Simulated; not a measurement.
Results of PBE0 (plane waves, PAW) for diamond-structure Ge.

Settings: plane-wave cutoff 500 eV, 8×8×8 k mesh, Fermi–Dirac smearing 0.05 eV, scalar-relativistic PAW data made under PBE.

The cell is the one relaxed with r²SCAN: a = b = c = 5.675 Å, α = β = γ = 90.00°.

Problem. What does this level give for the band gap?

Solution. 
- band gap = 1.28 eV (on the SCF k mesh)

Measured, for comparison: band gap 0.79 eV (measured zero-point renormalisation of 52 meV added back; as tabulated in Miglio et al. (2020), arXiv:2011.12765).

Spin–orbit coupling is not included.

Computing time: around 2.9 core-minutes (rough).

The program is a quantum-chemistry and plane-wave code.
